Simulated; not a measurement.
**CHOSi (quartet): wB97M-V, B2PLYP over vertical spin and charge gaps, def2-QZVPP**

How well do these functionals follow the top wave-function level for CHOSi (quartet) over vertical spin and charge gaps?

Program: an electronic-structure code, Gaussian basis. Level of theory: def2-QZVPP, all electrons in the functionals, frozen cores in the correlation of double hybrids and RPA. These are calculated values, not measurements.

Plan: wB97M-V, B2PLYP, at charge 0, quartet; charge 0, doublet; charge 0, sextet; charge 1, triplet; charge 1, quintet.

### Step 1. The geometry

The geometry is a PBE0/def2-TZVP stationary point (not a proven minimum).

4 atoms, charge 0, spin multiplicity 4.

Atoms are counted from 1 here; the program's logs count them from 0.

Bond lengths: C1–O2 1.286 Å, C1–H4 1.089 Å, O2–Si3 1.707 Å. Angles: O2–C1–H4 123.9°, C1–O2–Si3 134.6°.

No dispersion term is added; wB97M-V holds VV10 nonlocal correlation.

The geometry shown and the zero of energy belong to the point charge 0, quartet. The yardstick, UCCSD(T), and other wave-function levels (R restricted, U unrestricted, valence and pair active spaces) come from earlier runs.

### Step 2. wB97M-V, charge 0, quartet

Input file in.yaml:

```yaml
crystal:
  periodic: [false, false, false]
  atoms:
    - {symbol: C, position_ang: [0.000000, -0.310298, 1.646633]}
    - {symbol: O, position_ang: [0.000000, 0.351816, 0.544141]}
    - {symbol: Si, position_ang: [0.000000, -0.073198, -1.108628]}
    - {symbol: H, position_ang: [0.000000, 0.152652, 2.632314]}
basis:
  gaussian: {orbitals: "def2-QZVPP.json"}
magnetization: {spin_polarized: true, initial_magnetization: 3}
hamiltonian: {xc: {name: wB97M-V}}
output: {orbitals: {seedname: orbitals}}
```

Started as:

```bash
$ dft run in.yaml --threads 1 --pin off --events-out ev --progress --plain --max-ram 2393MiB
```

Output:

```text
Functional definition: wB97M-V
  name "wB97M-V"
  cite "Mardirossian & Head-Gordon, J. Chem. Phys. 144, 214110 (2016) doi:10.1063/1.4952647"
  cite "Becke, J. Chem. Phys. 107, 8554 (1997) doi:10.1063/1.475007"
  cite "Vydrov & Van Voorhis, J. Chem. Phys. 133, 244103 (2010) doi:10.1063/1.3521275"
  # Of w^i u^j: cxij and so on, Table III.
  parameter omega = 0.3/bohr
  parameter cx = 0.15
  parameter cx01 = 1.007
  parameter cx10 = 0.259
  parameter css00 = 0.443
  parameter css04 = -1.437
  parameter css10 = -4.535
  parameter css20 = -3.390
  parameter css43 = 4.278
  parameter cos00 = 1.000
  parameter cos10 = 1.358
  parameter cos20 = 2.924
  parameter cos21 = -8.812
  parameter cos60 = -1.390
  parameter cos61 = 9.142
  parameter b = 6.0
  parameter c = 0.01
  gx(w, u) = 1 - cx + cx01*u + cx10*w
  gss(w, u) = css00 + css04*u^4 + css10*w + css20*w^2 + css43*w^4*u^3
  gos(w, u) = cos00 + cos10*w + (cos20 + cos21*u)*w^2 + (cos60 + cos61*u)*w^6
  exchange = spin_sum(e_x_unif_sr(omega)*gx(b97_w, b97_u_x)) + cx*exact_x_sr(omega) + exact_x_lr(omega)
  correlation = spin_sum(e_c_pw_mod_same_spin*gss(b97_w, b97_u_same))
      + integral(e_c_pw_mod_opposite_spin*gos(b97_w_opposite, b97_u_opposite)) + vv10(b, c)
764 factors; their error is unknown
170 factors; integrals over basis functions are off by at most 6.7e-5 eV
mean field evaluation 1: about -10970.3849 eV, gradient 2.6e1 eV
mean field evaluation 2: about -10969.8223 eV, gradient 3.1e1 eV
mean field evaluation 4: about -10973.0748 eV, gradient 1.5e0 eV
mean field evaluation 8: about -10973.1055 eV, gradient 8.3e-2 eV
mean field evaluation 16: about -10973.1085 eV, gradient 4.5e-4 eV
mean field -10973.10847547 eV, -403.2542986336 hartree, gradient 1.8e-5 eV, S^2 3.760036; 1 other end points of the search recorded, 0 dependent functions left out
reference -10973.10851668 eV, -403.2543001479 hartree; 16, 13 occupied and 198, 201 virtual orbitals, 764 factors
Total energy: -10973.10851668 eV, -403.2543001479 hartree
```

Run time: 53 s. Hardware: 1 thread of Arm Neoverse V2, shared host; peak memory 0.72 GiB.

From the report: ⟨S²⟩ of the determinant 3.760 (pure quartet: 3.75).

### Step 3. wB97M-V, charge 0, doublet

Changes to in.yaml since step 2:

```diff
@@ -9,3 +9,3 @@
   gaussian: {orbitals: "def2-QZVPP.json"}
-magnetization: {spin_polarized: true, initial_magnetization: 3}
+magnetization: {spin_polarized: true, initial_magnetization: 1}
 hamiltonian: {xc: {name: wB97M-V}}
```

Launched as before.

Output:

```text
Functional definition: wB97M-V
  name "wB97M-V"
  cite "Mardirossian & Head-Gordon, J. Chem. Phys. 144, 214110 (2016) doi:10.1063/1.4952647"
  cite "Becke, J. Chem. Phys. 107, 8554 (1997) doi:10.1063/1.475007"
  cite "Vydrov & Van Voorhis, J. Chem. Phys. 133, 244103 (2010) doi:10.1063/1.3521275"
  # Of w^i u^j: cxij and so on, Table III.
  parameter omega = 0.3/bohr
  parameter cx = 0.15
  parameter cx01 = 1.007
  parameter cx10 = 0.259
  parameter css00 = 0.443
  parameter css04 = -1.437
  parameter css10 = -4.535
  parameter css20 = -3.390
  parameter css43 = 4.278
  parameter cos00 = 1.000
  parameter cos10 = 1.358
  parameter cos20 = 2.924
  parameter cos21 = -8.812
  parameter cos60 = -1.390
  parameter cos61 = 9.142
  parameter b = 6.0
  parameter c = 0.01
  gx(w, u) = 1 - cx + cx01*u + cx10*w
  gss(w, u) = css00 + css04*u^4 + css10*w + css20*w^2 + css43*w^4*u^3
  gos(w, u) = cos00 + cos10*w + (cos20 + cos21*u)*w^2 + (cos60 + cos61*u)*w^6
  exchange = spin_sum(e_x_unif_sr(omega)*gx(b97_w, b97_u_x)) + cx*exact_x_sr(omega) + exact_x_lr(omega)
  correlation = spin_sum(e_c_pw_mod_same_spin*gss(b97_w, b97_u_same))
      + integral(e_c_pw_mod_opposite_spin*gos(b97_w_opposite, b97_u_opposite)) + vv10(b, c)
764 factors; their error is unknown
170 factors; integrals over basis functions are off by at most 6.7e-5 eV
mean field evaluation 1: about -10962.9064 eV, gradient 4.0e1 eV
mean field evaluation 2: about -10916.1221 eV, gradient 9.3e1 eV
mean field evaluation 4: about -10972.3683 eV, gradient 9.6e0 eV
mean field evaluation 8: about -10973.3354 eV, gradient 7.3e-1 eV
mean field evaluation 16: about -10973.3670 eV, gradient 6.0e-3 eV
mean field evaluation 32: about -10973.3670 eV, gradient 1.2e-5 eV
mean field -10973.36699847 eV, -403.2637991786 hartree, gradient 6.3e-6 eV, S^2 0.754699; 2 other end points of the search recorded, 0 dependent functions left out
reference -10973.36704168 eV, -403.2638007664 hartree; 15, 14 occupied and 199, 200 virtual orbitals, 764 factors
Total energy: -10973.36704168 eV, -403.2638007664 hartree
```

It took 67 s on 1 thread of Arm Neoverse V2, shared host; peak memory 0.74 GiB.

From the report: ⟨S²⟩ of the determinant 0.755 (pure doublet: 0.75).

From charge 0, quartet: -6.0 kcal/mol.

### Step 4. wB97M-V, charge 0, sextet

Changes to in.yaml since step 3:

```diff
@@ -9,3 +9,3 @@
   gaussian: {orbitals: "def2-QZVPP.json"}
-magnetization: {spin_polarized: true, initial_magnetization: 1}
+magnetization: {spin_polarized: true, initial_magnetization: 5}
 hamiltonian: {xc: {name: wB97M-V}}
```

The command is unchanged.

Output:

```text
Functional definition: wB97M-V
  name "wB97M-V"
  cite "Mardirossian & Head-Gordon, J. Chem. Phys. 144, 214110 (2016) doi:10.1063/1.4952647"
  cite "Becke, J. Chem. Phys. 107, 8554 (1997) doi:10.1063/1.475007"
  cite "Vydrov & Van Voorhis, J. Chem. Phys. 133, 244103 (2010) doi:10.1063/1.3521275"
  # Of w^i u^j: cxij and so on, Table III.
  parameter omega = 0.3/bohr
  parameter cx = 0.15
  parameter cx01 = 1.007
  parameter cx10 = 0.259
  parameter css00 = 0.443
  parameter css04 = -1.437
  parameter css10 = -4.535
  parameter css20 = -3.390
  parameter css43 = 4.278
  parameter cos00 = 1.000
  parameter cos10 = 1.358
  parameter cos20 = 2.924
  parameter cos21 = -8.812
  parameter cos60 = -1.390
  parameter cos61 = 9.142
  parameter b = 6.0
  parameter c = 0.01
  gx(w, u) = 1 - cx + cx01*u + cx10*w
  gss(w, u) = css00 + css04*u^4 + css10*w + css20*w^2 + css43*w^4*u^3
  gos(w, u) = cos00 + cos10*w + (cos20 + cos21*u)*w^2 + (cos60 + cos61*u)*w^6
  exchange = spin_sum(e_x_unif_sr(omega)*gx(b97_w, b97_u_x)) + cx*exact_x_sr(omega) + exact_x_lr(omega)
  correlation = spin_sum(e_c_pw_mod_same_spin*gss(b97_w, b97_u_same))
      + integral(e_c_pw_mod_opposite_spin*gos(b97_w_opposite, b97_u_opposite)) + vv10(b, c)
764 factors; their error is unknown
170 factors; integrals over basis functions are off by at most 6.7e-5 eV
mean field evaluation 1: about -10966.4747 eV, gradient 2.3e1 eV
mean field evaluation 2: about -10966.8177 eV, gradient 2.4e1 eV
mean field evaluation 4: about -10968.8864 eV, gradient 1.6e0 eV
mean field evaluation 8: about -10968.9316 eV, gradient 1.4e-1 eV
mean field evaluation 16: about -10968.9318 eV, gradient 6.0e-5 eV
mean field -10968.93182370 eV, -403.1008095119 hartree, gradient 6.0e-5 eV, S^2 8.755686; 0 other end points of the search recorded, 0 dependent functions left out
reference -10968.93186323 eV, -403.1008109646 hartree; 17, 12 occupied and 197, 202 virtual orbitals, 764 factors
Total energy: -10968.93186323 eV, -403.1008109646 hartree
```

Run time: 20 s. Hardware: 1 thread of Arm Neoverse V2, shared host; peak memory 0.56 GiB.

From the report: ⟨S²⟩ of the determinant 8.756 (pure sextet: 8.75).

From charge 0, quartet: +96.3 kcal/mol.

### Step 5. wB97M-V, charge 1, triplet

Changes to in.yaml since step 4:

```diff
@@ -9,3 +9,4 @@
   gaussian: {orbitals: "def2-QZVPP.json"}
-magnetization: {spin_polarized: true, initial_magnetization: 5}
+total_charge: 1
+magnetization: {spin_polarized: true, initial_magnetization: 2}
 hamiltonian: {xc: {name: wB97M-V}}
```

The command is unchanged.

Output:

```text
Functional definition: wB97M-V
  name "wB97M-V"
  cite "Mardirossian & Head-Gordon, J. Chem. Phys. 144, 214110 (2016) doi:10.1063/1.4952647"
  cite "Becke, J. Chem. Phys. 107, 8554 (1997) doi:10.1063/1.475007"
  cite "Vydrov & Van Voorhis, J. Chem. Phys. 133, 244103 (2010) doi:10.1063/1.3521275"
  # Of w^i u^j: cxij and so on, Table III.
  parameter omega = 0.3/bohr
  parameter cx = 0.15
  parameter cx01 = 1.007
  parameter cx10 = 0.259
  parameter css00 = 0.443
  parameter css04 = -1.437
  parameter css10 = -4.535
  parameter css20 = -3.390
  parameter css43 = 4.278
  parameter cos00 = 1.000
  parameter cos10 = 1.358
  parameter cos20 = 2.924
  parameter cos21 = -8.812
  parameter cos60 = -1.390
  parameter cos61 = 9.142
  parameter b = 6.0
  parameter c = 0.01
  gx(w, u) = 1 - cx + cx01*u + cx10*w
  gss(w, u) = css00 + css04*u^4 + css10*w + css20*w^2 + css43*w^4*u^3
  gos(w, u) = cos00 + cos10*w + (cos20 + cos21*u)*w^2 + (cos60 + cos61*u)*w^6
  exchange = spin_sum(e_x_unif_sr(omega)*gx(b97_w, b97_u_x)) + cx*exact_x_sr(omega) + exact_x_lr(omega)
  correlation = spin_sum(e_c_pw_mod_same_spin*gss(b97_w, b97_u_same))
      + integral(e_c_pw_mod_opposite_spin*gos(b97_w_opposite, b97_u_opposite)) + vv10(b, c)
764 factors; their error is unknown
170 factors; integrals over basis functions are off by at most 6.7e-5 eV
mean field evaluation 1: about -10952.9718 eV, gradient 5.9e1 eV
mean field evaluation 2: about -10906.6853 eV, gradient 1.1e2 eV
mean field evaluation 4: about -10966.0671 eV, gradient 2.6e0 eV
mean field evaluation 8: about -10966.2113 eV, gradient 4.0e-1 eV
mean field evaluation 16: about -10966.2221 eV, gradient 2.4e-3 eV
mean field evaluation 32: about -10966.2221 eV, gradient 1.2e-5 eV
mean field -10966.22213047 eV, -403.0012301224 hartree, gradient 1.2e-5 eV, S^2 2.016998; 1 other end points of the search recorded, 0 dependent functions left out
reference -10966.22217666 eV, -403.0012318199 hartree; 15, 13 occupied and 199, 201 virtual orbitals, 764 factors
Total energy: -10966.22217666 eV, -403.0012318199 hartree
```

It took 33 s on 1 thread of Arm Neoverse V2, shared host; peak memory 0.57 GiB.

From the report: ⟨S²⟩ of the determinant 2.017 (pure triplet: 2.00).

From charge 0, quartet: +158.8 kcal/mol.

### Step 6. wB97M-V, charge 1, quintet

Changes to in.yaml since step 5:

```diff
@@ -10,3 +10,3 @@
 total_charge: 1
-magnetization: {spin_polarized: true, initial_magnetization: 2}
+magnetization: {spin_polarized: true, initial_magnetization: 4}
 hamiltonian: {xc: {name: wB97M-V}}
```

The command is unchanged.

Output:

```text
Functional definition: wB97M-V
  name "wB97M-V"
  cite "Mardirossian & Head-Gordon, J. Chem. Phys. 144, 214110 (2016) doi:10.1063/1.4952647"
  cite "Becke, J. Chem. Phys. 107, 8554 (1997) doi:10.1063/1.475007"
  cite "Vydrov & Van Voorhis, J. Chem. Phys. 133, 244103 (2010) doi:10.1063/1.3521275"
  # Of w^i u^j: cxij and so on, Table III.
  parameter omega = 0.3/bohr
  parameter cx = 0.15
  parameter cx01 = 1.007
  parameter cx10 = 0.259
  parameter css00 = 0.443
  parameter css04 = -1.437
  parameter css10 = -4.535
  parameter css20 = -3.390
  parameter css43 = 4.278
  parameter cos00 = 1.000
  parameter cos10 = 1.358
  parameter cos20 = 2.924
  parameter cos21 = -8.812
  parameter cos60 = -1.390
  parameter cos61 = 9.142
  parameter b = 6.0
  parameter c = 0.01
  gx(w, u) = 1 - cx + cx01*u + cx10*w
  gss(w, u) = css00 + css04*u^4 + css10*w + css20*w^2 + css43*w^4*u^3
  gos(w, u) = cos00 + cos10*w + (cos20 + cos21*u)*w^2 + (cos60 + cos61*u)*w^6
  exchange = spin_sum(e_x_unif_sr(omega)*gx(b97_w, b97_u_x)) + cx*exact_x_sr(omega) + exact_x_lr(omega)
  correlation = spin_sum(e_c_pw_mod_same_spin*gss(b97_w, b97_u_same))
      + integral(e_c_pw_mod_opposite_spin*gos(b97_w_opposite, b97_u_opposite)) + vv10(b, c)
764 factors; their error is unknown
170 factors; integrals over basis functions are off by at most 6.7e-5 eV
mean field evaluation 1: about -10947.8013 eV, gradient 5.8e1 eV
mean field evaluation 2: about -10905.0634 eV, gradient 1.1e2 eV
mean field evaluation 4: about -10961.6176 eV, gradient 3.1e0 eV
mean field evaluation 8: about -10961.8884 eV, gradient 6.7e-1 eV
mean field evaluation 16: about -10961.9246 eV, gradient 2.8e-3 eV
mean field -10961.92462366 eV, -402.8432996603 hartree, gradient 4.4e-5 eV, S^2 6.020158; 1 other end points of the search recorded, 0 dependent functions left out
reference -10961.92466916 eV, -402.8433013322 hartree; 16, 12 occupied and 198, 202 virtual orbitals, 764 factors
Total energy: -10961.92466916 eV, -402.8433013322 hartree
```

Run time: 33 s. Hardware: 1 thread of Arm Neoverse V2, shared host; peak memory 0.58 GiB.

From the report: ⟨S²⟩ of the determinant 6.020 (pure quintet: 6.00).

From charge 0, quartet: +257.9 kcal/mol.

(Part 1 of 2 ends here.)
